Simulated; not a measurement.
**AlHO (singlet): RPA-PBE over a scan of the distance Al1–H3, 6-31G**

Aim: run AlHO (singlet) with these functionals over a scan of the distance Al1–H3, and hold them against the top wave-function level at the same points.

Program: an electronic-structure code, Gaussian basis. Level of theory: 6-31G, all electrons in the functionals, frozen cores in the correlation of double hybrids and RPA. These are calculated values, not measurements.

To be run: RPA-PBE, at 1.245 Å; 1.417 Å; 1.568 Å; 1.741 Å; 1.916 Å; 2.134 Å; 2.522 Å; 2.973 Å; 3.390 Å; 4.168 Å; 5.280 Å.

24 further runs of the same task are left out: 6 for a known fault of the program, 2 for a mislabelled method, 9 that didn't finish, 7 set aside as unsound or not needed.

**1. What is computed**

The geometry derives from a PBE0/def2-TZVP stationary point (not a proven minimum). One bond is set to the value named and the two fragments are kept rigid.

3 atoms, charge 0, spin multiplicity 1.

Atoms are counted from 1 here; the program's logs count them from 0.

Bond lengths: Al1–O2 1.594 Å, Al1–H3 1.568 Å. Angles: O2–Al1–H3 180.0°.

No dispersion term is added.

The geometry shown and the zero of energy belong to the point 1.568 Å. The yardstick, FCI, and other wave-function levels (R restricted, U unrestricted, valence and pair active spaces) come from earlier runs.

**2. RPA-PBE, 1.245 Å**

The input, in.yaml:

```yaml
crystal:
  periodic: [false, false, false]
  atoms:
    - {symbol: Al, position_ang: [0.000000, 0.000000, 0.116249]}
    - {symbol: O, position_ang: [0.000000, 0.000000, -1.477499]}
    - {symbol: H, position_ang: [0.000000, 0.000000, 1.361249]}
basis:
  gaussian: {orbitals: 6-31G}
hamiltonian: {xc: {name: PBE}}
correlation: {method: rpa, electrons: outside_noble_gas}
```

On the command line:

```
> dft run in.yaml --threads 1 --pin off --events-out ev --progress --plain --max-ram 2393MiB
```

What it wrote:

```text
Functional definition: PBE
  name "PBE"
  cite "Perdew, Burke & Ernzerhof, Phys. Rev. Lett. 77, 3865 (1996) doi:10.1103/PhysRevLett.77.3865"
  parent pbe
  parameter kappa = 0.804
  parameter beta = 0.06672455060314922
  exchange = pbe_x(kappa = kappa, mu = beta*pi^2/3)
  correlation = pbe_c(beta = beta)
248 factors; integrals over basis functions are off by at most 1.2e-4 eV
mean field evaluation 1: about -8637.6242 eV, gradient 7.6e1 eV
mean field evaluation 2: about -8637.6178 eV, gradient 7.6e1 eV
mean field evaluation 4: about -8643.3271 eV, gradient 4.9e1 eV
mean field evaluation 8: about -8650.6842 eV, gradient 4.3e0 eV
mean field evaluation 16: about -8650.7207 eV, gradient 1.3e-4 eV
mean field evaluation 32: about -8570.0445 eV, gradient 6.6e1 eV
mean field -8650.72065046 eV, -317.9081202352 hartree, gradient 4.3e-6 eV, S^2 0.000000; 0 other end points of the search recorded, 0 dependent functions left out
6 core orbitals not correlated: weight in the atoms' cores, before any rotation towards them, 0.999 or more for the frozen orbitals, at most 0.000 for the correlated occupied ones
reference -8630.77635461 eV, -317.1751808816 hartree; 5, 5 occupied and 13, 13 virtual orbitals, 248 factors
Total energy: -8638.60578360 eV, -317.4629070899 hartree
```

It took 0.63 s on 1 thread of Arm Neoverse V1, shared host.

**3. RPA-PBE, 1.417 Å**

The input, in.yaml:

```yaml
crystal:
  periodic: [false, false, false]
  atoms:
    - {symbol: Al, position_ang: [0.000000, 0.000000, 0.058916]}
    - {symbol: O, position_ang: [0.000000, 0.000000, -1.534832]}
    - {symbol: H, position_ang: [0.000000, 0.000000, 1.475916]}
basis:
  gaussian: {orbitals: 6-31G}
hamiltonian: {xc: {name: PBE}}
correlation: {method: rpa, electrons: outside_noble_gas}
```

The command is unchanged.

What it wrote:

```text
Functional definition: PBE
  name "PBE"
  cite "Perdew, Burke & Ernzerhof, Phys. Rev. Lett. 77, 3865 (1996) doi:10.1103/PhysRevLett.77.3865"
  parent pbe
  parameter kappa = 0.804
  parameter beta = 0.06672455060314922
  exchange = pbe_x(kappa = kappa, mu = beta*pi^2/3)
  correlation = pbe_c(beta = beta)
248 factors; integrals over basis functions are off by at most 1.0e-4 eV
mean field evaluation 1: about -8638.6442 eV, gradient 7.6e1 eV
mean field evaluation 2: about -8638.6366 eV, gradient 7.6e1 eV
mean field evaluation 4: about -8644.2664 eV, gradient 4.9e1 eV
mean field evaluation 8: about -8651.6967 eV, gradient 5.9e0 eV
mean field evaluation 16: about -8651.7686 eV, gradient 2.1e-4 eV
mean field evaluation 32: about -8572.4327 eV, gradient 6.5e1 eV
mean field -8651.76857832 eV, -317.9466308737 hartree, gradient 5.8e-6 eV, S^2 0.000000; 2 other end points of the search recorded, 0 dependent functions left out
6 core orbitals not correlated: weight in the atoms' cores, before any rotation towards them, 1.000 or more for the frozen orbitals, at most 0.000 for the correlated occupied ones
reference -8631.78436246 eV, -317.2122244868 hartree; 5, 5 occupied and 13, 13 virtual orbitals, 248 factors
Total energy: -8639.69004213 eV, -317.5027528561 hartree
```

Wall time 0.81 s (1 thread of Arm Neoverse V1, shared host).

**4. RPA-PBE, 1.568 Å**

The input, in.yaml:

```yaml
crystal:
  periodic: [false, false, false]
  atoms:
    - {symbol: Al, position_ang: [0.000000, 0.000000, 0.008471]}
    - {symbol: O, position_ang: [0.000000, 0.000000, -1.585277]}
    - {symbol: H, position_ang: [0.000000, 0.000000, 1.576806]}
basis:
  gaussian: {orbitals: 6-31G}
hamiltonian: {xc: {name: PBE}}
correlation: {method: rpa, electrons: outside_noble_gas}
```

The command is unchanged.

What it wrote:

```text
Functional definition: PBE
  name "PBE"
  cite "Perdew, Burke & Ernzerhof, Phys. Rev. Lett. 77, 3865 (1996) doi:10.1103/PhysRevLett.77.3865"
  parent pbe
  parameter kappa = 0.804
  parameter beta = 0.06672455060314922
  exchange = pbe_x(kappa = kappa, mu = beta*pi^2/3)
  correlation = pbe_c(beta = beta)
248 factors; integrals over basis functions are off by at most 1.1e-4 eV
mean field evaluation 1: about -8638.8527 eV, gradient 7.6e1 eV
mean field evaluation 2: about -8638.8458 eV, gradient 7.6e1 eV
mean field evaluation 4: about -8644.3962 eV, gradient 4.8e1 eV
mean field evaluation 8: about -8651.8960 eV, gradient 7.8e0 eV
mean field evaluation 16: about -8652.0275 eV, gradient 1.0e-3 eV
mean field evaluation 32: about -8574.2738 eV, gradient 6.4e1 eV
mean field -8652.02749695 eV, -317.9561459580 hartree, gradient 2.1e-7 eV, S^2 0.000000; 0 other end points of the search recorded, 0 dependent functions left out
6 core orbitals not correlated: weight in the atoms' cores, before any rotation towards them, 1.000 or more for the frozen orbitals, at most 0.000 for the correlated occupied ones
reference -8631.97486892 eV, -317.2192254703 hartree; 5, 5 occupied and 13, 13 virtual orbitals, 248 factors
Total energy: -8639.97660818 eV, -317.5132839640 hartree
```

Run time: 0.66 s. Hardware: 1 thread of Arm Neoverse V1, shared host.

**5. RPA-PBE, 1.741 Å**

The input, in.yaml:

```yaml
crystal:
  periodic: [false, false, false]
  atoms:
    - {symbol: Al, position_ang: [0.000000, 0.000000, -0.049084]}
    - {symbol: O, position_ang: [0.000000, 0.000000, -1.642832]}
    - {symbol: H, position_ang: [0.000000, 0.000000, 1.691916]}
basis:
  gaussian: {orbitals: 6-31G}
hamiltonian: {xc: {name: PBE}}
correlation: {method: rpa, electrons: outside_noble_gas}
```

The command is unchanged.

What it wrote:

```text
Functional definition: PBE
  name "PBE"
  cite "Perdew, Burke & Ernzerhof, Phys. Rev. Lett. 77, 3865 (1996) doi:10.1103/PhysRevLett.77.3865"
  parent pbe
  parameter kappa = 0.804
  parameter beta = 0.06672455060314922
  exchange = pbe_x(kappa = kappa, mu = beta*pi^2/3)
  correlation = pbe_c(beta = beta)
248 factors; integrals over basis functions are off by at most 1.0e-4 eV
mean field evaluation 1: about -8638.6637 eV, gradient 7.6e1 eV
mean field evaluation 2: about -8638.6565 eV, gradient 7.6e1 eV
mean field evaluation 4: about -8643.9766 eV, gradient 4.8e1 eV
mean field evaluation 8: about -8651.7268 eV, gradient 9.4e0 eV
mean field evaluation 16: about -8651.9204 eV, gradient 1.0e-3 eV
mean field evaluation 32: about -8568.2511 eV, gradient 7.4e1 eV
mean field -8651.92042466 eV, -317.9522111241 hartree, gradient 2.7e-6 eV, S^2 0.000000; 0 other end points of the search recorded, 0 dependent functions left out
6 core orbitals not correlated: weight in the atoms' cores, before any rotation towards them, 1.000 or more for the frozen orbitals, at most 0.000 for the correlated occupied ones
reference -8631.75865880 eV, -317.2112798948 hartree; 5, 5 occupied and 13, 13 virtual orbitals, 248 factors
Total energy: -8639.90065683 eV, -317.5104928035 hartree
```

It took 0.63 s on 1 thread of Arm Neoverse V1, shared host.

From 1.568 Å: +1.8 kcal/mol.

**6. RPA-PBE, 1.916 Å**

The input, in.yaml:

```yaml
crystal:
  periodic: [false, false, false]
  atoms:
    - {symbol: Al, position_ang: [0.000000, 0.000000, -0.107417]}
    - {symbol: O, position_ang: [0.000000, 0.000000, -1.701165]}
    - {symbol: H, position_ang: [0.000000, 0.000000, 1.808583]}
basis:
  gaussian: {orbitals: 6-31G}
hamiltonian: {xc: {name: PBE}}
correlation: {method: rpa, electrons: outside_noble_gas}
```

The command is unchanged.

What it wrote:

```text
Functional definition: PBE
  name "PBE"
  cite "Perdew, Burke & Ernzerhof, Phys. Rev. Lett. 77, 3865 (1996) doi:10.1103/PhysRevLett.77.3865"
  parent pbe
  parameter kappa = 0.804
  parameter beta = 0.06672455060314922
  exchange = pbe_x(kappa = kappa, mu = beta*pi^2/3)
  correlation = pbe_c(beta = beta)
248 factors; integrals over basis functions are off by at most 1.1e-4 eV
mean field evaluation 1: about -8638.2279 eV, gradient 7.6e1 eV
mean field evaluation 2: about -8638.2211 eV, gradient 7.6e1 eV
mean field evaluation 4: about -8643.1166 eV, gradient 4.9e1 eV
mean field evaluation 8: about -8651.3885 eV, gradient 9.5e0 eV
mean field evaluation 16: about -8651.5902 eV, gradient 1.0e-3 eV
mean field evaluation 32: about -8567.4541 eV, gradient 6.8e1 eV
mean field -8651.59022802 eV, -317.9400766211 hartree, gradient 6.0e-7 eV, S^2 0.000000; 0 other end points of the search recorded, 0 dependent functions left out
6 core orbitals not correlated: weight in the atoms' cores, before any rotation towards them, 1.000 or more for the frozen orbitals, at most 0.000 for the correlated occupied ones
reference -8631.29097662 eV, -317.1940928917 hartree; 5, 5 occupied and 13, 13 virtual orbitals, 248 factors
Total energy: -8639.60446744 eV, -317.4996080443 hartree
```

Run time: 0.75 s. Hardware: 1 thread of Arm Neoverse V1, shared host.

From 1.568 Å: +8.6 kcal/mol.

**7. RPA-PBE, 2.134 Å**

The input, in.yaml:

```yaml
crystal:
  periodic: [false, false, false]
  atoms:
    - {symbol: Al, position_ang: [0.000000, 0.000000, -0.180084]}
    - {symbol: O, position_ang: [0.000000, 0.000000, -1.773832]}
    - {symbol: H, position_ang: [0.000000, 0.000000, 1.953916]}
basis:
  gaussian: {orbitals: 6-31G}
magnetization: {spin_polarized: true, initial_magnetization: 0}
hamiltonian: {xc: {name: PBE}}
correlation: {method: rpa, electrons: outside_noble_gas}
```

Same command.

What it wrote:

```text
Functional definition: PBE
  name "PBE"
  cite "Perdew, Burke & Ernzerhof, Phys. Rev. Lett. 77, 3865 (1996) doi:10.1103/PhysRevLett.77.3865"
  parent pbe
  parameter kappa = 0.804
  parameter beta = 0.06672455060314922
  exchange = pbe_x(kappa = kappa, mu = beta*pi^2/3)
  correlation = pbe_c(beta = beta)
248 factors; integrals over basis functions are off by at most 1.1e-4 eV
mean field evaluation 1: about -8637.5406 eV, gradient 5.4e1 eV
mean field evaluation 2: about -8637.5341 eV, gradient 5.4e1 eV
mean field evaluation 4: about -8641.7183 eV, gradient 3.5e1 eV
mean field evaluation 8: about -8650.9175 eV, gradient 5.5e0 eV
mean field evaluation 16: about -8651.0554 eV, gradient 4.8e-4 eV
mean field evaluation 32: about -8586.3453 eV, gradient 4.7e1 eV
mean field -8651.05542292 eV, -317.9204228962 hartree, gradient 9.4e-6 eV, S^2 0.000000; 0 other end points of the search recorded, 0 dependent functions left out
6 core orbitals not correlated: weight in the atoms' cores, before any rotation towards them, 1.000 or more for the frozen orbitals, at most 0.000 for the correlated occupied ones
reference -8630.55713633 eV, -317.1671247585 hartree; 5, 5 occupied and 13, 13 virtual orbitals, 248 factors
Total energy: -8639.11887008 eV, -317.4817626705 hartree
```

Wall time 0.87 s (1 thread of Arm Neoverse V1, shared host).

From the report: ⟨S²⟩ of the determinant 0.000 (pure singlet: 0.00).

From 1.568 Å: +19.8 kcal/mol.

(Continued in part 2 of 2.)
